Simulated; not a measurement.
# BCO (doublet): wave-function methods side by side at distance C1–B2 = 1.730 Å, cc-pVDZ

Aim: climb from Hartree-Fock through coupled cluster and multireference methods for BCO (doublet) at one geometry and basis, and see what each rung misses.

Method: cc-pVDZ, core rule «outside noble gas», up to 3 orbitals frozen; program: unnamed code, Gaussian basis.

The runs, in order: UHF; CCSD(T) on ROHF; CCSD(T) on UHF; BCCD(T) on ROHF; CISD; CCSDT(Q) on ROHF; CCSDT(Q) on UHF; CASSCF and MRCISD+Q, 3 electrons in 3 orbitals; CASSCF and NEVPT2, 3 electrons in 3 orbitals; CASSCF and NEVPT2, 11 electrons in 11 orbitals.

19 further runs of the same task are left out: 2 for a known fault of the program, 1 for a mislabelled method, 11 that didn't finish, 5 set aside as unsound or not needed.

## 1. What is computed

The geometry derives from a PBE0/def2-TZVP stationary point (not a proven minimum). One bond is set to the value named and the two fragments are kept rigid.

3 atoms, charge 0, spin multiplicity 2.

Atoms are counted from 1 here; the program's logs count them from 0.

Bond lengths: C1–B2 1.730 Å, B2–O3 1.208 Å. Angles: C1–B2–O3 180.0°.

Coordinates:

```tsv
atom	x (Å)	y (Å)	z (Å)
C1	0.00000	0.00000	1.55597
B2	0.00000	0.00000	-0.17403
O3	0.00000	0.00000	-1.38193
```

In the tables R marks a restricted open-shell determinant and U an unrestricted one; 'valence' is the active space of 11 electrons in 11 orbitals; 'pair' is the active space of 3 electrons in 3 orbitals; energies count from the table's Hartree-Fock row.

## 2. UHF

The input, in.yaml:

```yaml
crystal:
  periodic: [false, false, false]
  atoms:
    - {symbol: C, position_ang: [0.000000, 0.000000, 1.555967]}
    - {symbol: B, position_ang: [0.000000, 0.000000, -0.174033]}
    - {symbol: O, position_ang: [0.000000, 0.000000, -1.381933]}
basis:
  gaussian: {orbitals: cc-pVDZ}
magnetization: {spin_polarized: true, initial_magnetization: 1}
hamiltonian: {xc: hf}
output: {orbitals: {seedname: orbitals}}
```

Run with:

```console
$ dft run in.yaml --threads 1 --pin off --events-out ev --progress --plain --max-ram 2393MiB
```

The log of the run:

```text
Functional definition: HF
  name "HF"
  cite "Fock, Z. Phys. 61, 126 (1930) doi:10.1007/BF01340294"
  parent pbe
  exchange = exact_x
  correlation = 0
393 factors; integrals over basis functions are off by at most 8.5e-4 eV
mean field evaluation 1: about -3730.5089 eV, gradient 3.1e1 eV
mean field evaluation 2: about -3730.5112 eV, gradient 3.1e1 eV
mean field evaluation 4: about -3735.7596 eV, gradient 3.2e0 eV
mean field evaluation 8: about -3735.8752 eV, gradient 1.4e-1 eV
mean field evaluation 16: about -3736.0412 eV, gradient 2.6e-1 eV
mean field evaluation 32: about -3731.0200 eV, gradient 4.9e0 eV
mean field evaluation 64: about -3733.3960 eV, gradient 3.2e0 eV
mean field evaluation 96: about -3735.8757 eV, gradient 7.6e-3 eV
mean field -3736.04387082 eV, -137.2970798712 hartree, gradient 3.8e-5 eV, S^2 1.223585; 3 other end points of the search recorded, 0 dependent functions left out
reference -3736.04387082 eV, -137.2970798712 hartree; 10, 9 occupied and 32, 33 virtual orbitals, 393 factors
Total energy: -3736.04387082 eV, -137.2970798712 hartree
```

Wall time 0.54 s (1 thread of Intel Xeon Platinum 8488C, shared host).

From the report: ⟨S²⟩ of the determinant 1.224 (pure doublet: 0.75).

## 3. CCSD(T) on ROHF

Edit in.yaml of step 2 so:

```diff
@@ -8,4 +8,3 @@
   gaussian: {orbitals: cc-pVDZ}
-magnetization: {spin_polarized: true, initial_magnetization: 1}
-hamiltonian: {xc: hf}
-output: {orbitals: {seedname: orbitals}}
+magnetization: {spin_polarized: false, initial_magnetization: 1}
+correlation: {method: ccsd_t, electrons: outside_noble_gas}
```

The command is unchanged.

The log of the run, cut to the lines that bear on the results:

```text
Functional definition: HF
  name "HF"
  cite "Fock, Z. Phys. 61, 126 (1930) doi:10.1007/BF01340294"
  parent pbe
[...]
393 factors; integrals over basis functions are off by at most 8.5e-4 eV
[...]
mean field -3735.77062681 eV, -137.2870383391 hartree, gradient 2.3e-6 eV, S^2 0.750000; 3 other end points of the search recorded, 0 dependent functions left out
[...]
determinant -3735.77062681 eV, -137.2870383391 hartree, with singles and doubles -3745.54930455 eV, -137.6463981176 hartree
determinant -3732.98419532 eV, -137.1846388706 hartree, with singles and doubles -3742.74787723 eV, -137.5434475625 hartree
3 core orbitals not correlated: weight in the atoms' cores, before any rotation towards them, 1.000 or more for the frozen orbitals, at most 0.000 for the correlated occupied ones
reference -3735.77062681 eV, -137.2870383391 hartree; 7, 6 occupied and 32, 33 virtual orbitals, 393 factors
second order -9.02832624 eV of doubles, -0.06580585 eV of singles
cycle   1  -9.78046849 eV  change   -1.8e-3 eV  update   2.3e-3
[...]
cycle   9  -9.78158753 eV  change    1.3e-5 eV  update   4.1e-6
perturbative correction -0.35742510 eV, -0.0131351301 hartree
Total energy: -3745.90963945 eV, -137.6596401809 hartree
```

Wall time 1.8 s (1 thread of Intel Xeon Platinum 8488C, shared host).

From the report: correlation -10.1390 eV; T1 0.027; largest double amplitude 0.08.

## 4. CCSD(T) on UHF

Edit in.yaml of step 3 so:

```diff
@@ -8,3 +8,3 @@
   gaussian: {orbitals: cc-pVDZ}
-magnetization: {spin_polarized: false, initial_magnetization: 1}
+magnetization: {spin_polarized: true, initial_magnetization: 1}
 correlation: {method: ccsd_t, electrons: outside_noble_gas}
```

The command is unchanged.

The log of the run, cut to the lines that bear on the results:

```text
Functional definition: HF
  name "HF"
  cite "Fock, Z. Phys. 61, 126 (1930) doi:10.1007/BF01340294"
  parent pbe
[...]
393 factors; integrals over basis functions are off by at most 8.5e-4 eV
[...]
mean field -3736.04387082 eV, -137.2970798712 hartree, gradient 1.5e-6 eV, S^2 1.223578; 15 other end points of the search recorded, 0 dependent functions left out
determinant -3736.04387082 eV, -137.2970798712 hartree, with singles and doubles -3745.43473879 eV, -137.6421879038 hartree
determinant -3734.68426922 eV, -137.2471154340 hartree, with singles and doubles -3744.12214602 eV, -137.5939510090 hartree
determinant -3734.63575584 eV, -137.2453326000 hartree, with singles and doubles -3744.05197597 eV, -137.5913723075 hartree
determinant -3733.15440394 eV, -137.1908939218 hartree, with singles and doubles -3742.75379095 eV, -137.5436648878 hartree
determinant -3732.24745391 eV, -137.1575641231 hartree, with singles and doubles -3740.85488587 eV, -137.4738814131 hartree
determinant -3730.89010882 eV, -137.1076826110 hartree, with singles and doubles -3740.00265308 eV, -137.4425624360 hartree
determinant -3735.87566074 eV, -137.2908982648 hartree, with singles and doubles -3745.55144276 eV, -137.6464766954 hartree
3 core orbitals not correlated: weight in the atoms' cores, before any rotation towards them, 1.000 or more for the frozen orbitals, at most 0.000 for the correlated occupied ones
reference -3736.04387082 eV, -137.2970798712 hartree; 7, 6 occupied and 32, 33 virtual orbitals, 393 factors
second order -8.70474669 eV of doubles, -0.00000000 eV of singles
cycle   1  -9.40185690 eV  change   -1.1e-2 eV  update   1.2e-2
[...]
cycle  22  -9.49077007 eV  change    8.3e-6 eV  update   1.9e-6
perturbative correction -0.36132237 eV, -0.0132783520 hartree
Total energy: -3745.89596325 eV, -137.6591375901 hartree
```

Run time: 4.9 s. Hardware: 1 thread of Intel Xeon Platinum 8488C, shared host.

From the report: ⟨S²⟩ of the determinant 1.224 (pure doublet: 0.75); correlation -9.8521 eV; T1 0.078; largest double amplitude 0.07.

## 5. BCCD(T) on ROHF

Edit in.yaml of step 4 so:

```diff
@@ -8,3 +8,3 @@
   gaussian: {orbitals: cc-pVDZ}
-magnetization: {spin_polarized: true, initial_magnetization: 1}
-correlation: {method: ccsd_t, electrons: outside_noble_gas}
+magnetization: {spin_polarized: false, initial_magnetization: 1}
+correlation: {method: bccd_t, electrons: outside_noble_gas}
```

The command is unchanged.

The log of the run, cut to the lines that bear on the results:

```text
Functional definition: HF
  name "HF"
  cite "Fock, Z. Phys. 61, 126 (1930) doi:10.1007/BF01340294"
  parent pbe
[...]
393 factors; integrals over basis functions are off by at most 8.5e-4 eV
[...]
mean field -3735.77062681 eV, -137.2870383391 hartree, gradient 2.3e-6 eV, S^2 0.750000; 3 other end points of the search recorded, 0 dependent functions left out
[...]
determinant -3735.77062681 eV, -137.2870383391 hartree, with singles and doubles -3745.54930455 eV, -137.6463981176 hartree
determinant -3732.98419532 eV, -137.1846388706 hartree, with singles and doubles -3742.74787723 eV, -137.5434475625 hartree
3 core orbitals not correlated: weight in the atoms' cores, before any rotation towards them, 1.000 or more for the frozen orbitals, at most 0.000 for the correlated occupied ones
reference -3735.77062681 eV, -137.2870383391 hartree; 7, 6 occupied and 32, 33 virtual orbitals, 393 factors
second order -9.02832624 eV of doubles, -0.06580585 eV of singles
cycle   1  -9.72501686 eV  change    5.4e-2 eV  update   2.6e-2
[...]
cycle  12  -9.73336206 eV  change   -5.5e-7 eV  update   4.5e-6
perturbative correction -0.40726607 eV, -0.0149667521 hartree
Total energy: -3745.91125494 eV, -137.6596995493 hartree
```

Wall time 2.1 s (1 thread of Intel Xeon Platinum 8488C, shared host).

From the report: correlation -10.1406 eV; largest double amplitude 0.08.

## 6. CISD

Edit in.yaml of step 5 so:

```diff
@@ -9,2 +9,2 @@
 magnetization: {spin_polarized: false, initial_magnetization: 1}
-correlation: {method: bccd_t, electrons: outside_noble_gas}
+correlation: {active_space: {ras: {orbitals: [6, 1, 32], electrons: 13, max_holes: 2, max_particles: 2}, fixed_orbitals: true}}
```

Same command.

The log of the run:

```text
Functional definition: HF
  name "HF"
  cite "Fock, Z. Phys. 61, 126 (1930) doi:10.1007/BF01340294"
  parent pbe
  exchange = exact_x
  correlation = 0
393 factors; integrals over basis functions are off by at most 8.5e-4 eV
mean field evaluation 1: about -3730.3775 eV, gradient 4.4e1 eV
mean field evaluation 2: about -3730.3799 eV, gradient 4.4e1 eV
mean field evaluation 4: about -3735.3619 eV, gradient 8.5e0 eV
mean field evaluation 8: about -3735.7694 eV, gradient 4.8e-1 eV
mean field evaluation 16: about -3735.7710 eV, gradient 6.6e-3 eV
mean field evaluation 32: about -3735.7540 eV, gradient 1.8e0 eV
mean field -3735.77062681 eV, -137.2870383391 hartree, gradient 2.3e-6 eV, S^2 0.750000; 2 other end points of the search recorded, 0 dependent functions left out
reference -3735.77062681 eV, -137.2870383391 hartree; 10, 9 occupied and 32, 33 virtual orbitals, 393 factors
state -3744.59698252 eV, -137.6114009287 hartree
Total energy: -3744.59698252 eV, -137.6114009287 hartree
```

It took 3.1 s on 1 thread of Intel Xeon Platinum 8488C, shared host.

From the report: 25,939 determinants.

## 7. CCSDT(Q) on ROHF

Edit in.yaml of step 6 so:

```diff
@@ -9,2 +9,2 @@
 magnetization: {spin_polarized: false, initial_magnetization: 1}
-correlation: {active_space: {ras: {orbitals: [6, 1, 32], electrons: 13, max_holes: 2, max_particles: 2}, fixed_orbitals: true}}
+correlation: {method: ccsdt_q, electrons: outside_noble_gas}
```

Same command.

The log of the run, cut to the lines that bear on the results:

```text
Functional definition: HF
  name "HF"
  cite "Fock, Z. Phys. 61, 126 (1930) doi:10.1007/BF01340294"
  parent pbe
[...]
720 factors; integrals over basis functions are off by at most 2.1e-7 eV
[...]
mean field -3735.77067132 eV, -137.2870399749 hartree, gradient 2.3e-6 eV, S^2 0.750000; 3 other end points of the search recorded, 0 dependent functions left out
[...]
determinant -3735.77067132 eV, -137.2870399749 hartree, with singles and doubles -3745.54935409 eV, -137.6463999381 hartree
determinant -3732.98423968 eV, -137.1846405007 hartree, with singles and doubles -3742.74793144 eV, -137.5434495549 hartree
3 core orbitals not correlated: weight in the atoms' cores, before any rotation towards them, 1.000 or more for the frozen orbitals, at most 0.000 for the correlated occupied ones
reference -3735.77067132 eV, -137.2870399749 hartree; 7, 6 occupied and 32, 33 virtual orbitals, 720 factors
second order -9.02834939 eV of doubles, -0.06580601 eV of singles
cycle   1  -9.20859532 eV  change   -1.1e-1 eV  update   1.3e-1
[...]
cycle  23  -10.17621296 eV  change    4.0e-7 eV  update   7.6e-7
perturbative correction -0.02871038 eV, -0.0010550870 hartree
Total energy: -3745.97559467 eV, -137.6620639906 hartree
```

It took 36 s on 1 thread of Intel Xeon Platinum 8488C, shared host; peak memory 0.58 GiB.

From the report: correlation -10.2049 eV; T1 0.028; largest double amplitude 0.09.

[end of part 1 of 2]
